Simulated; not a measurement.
In r²SCAN in a plane-wave PAW code, Cr in the bcc (W type) structure (Im-3m) relaxes to a = 2.959 Å.

Electronic character: metallic (no gap). The magnetic state found is antiferromagnetic.

Measured, for comparison: a (Å) 2.877 [static lattice; 0 K; as given in H. Levämäki, M. P. J. Punkkinen, K. Kokko et al., Physical Review B (2014), arXiv:1402.3671] against 2.959. The calculation is for a static lattice.

The cell was relaxed with r²SCAN under the symmetry of its start, as lowered by the spin order. Spin order of the final state: antiferromagnetic, chosen from 4 collinear starts compared on coarse meshes (ties went to the first, and starts can fall back to one state), not a proven ground state. Textbook magnetic order: a spin-density-wave antiferromagnet. Other orbital occupations within this spin state were not tried. For itinerant 3d metals, meta-GGAs of the SCAN family and hybrids are commonly reported to give too large moments.

Potentials: the later of the program's two PAW sets.
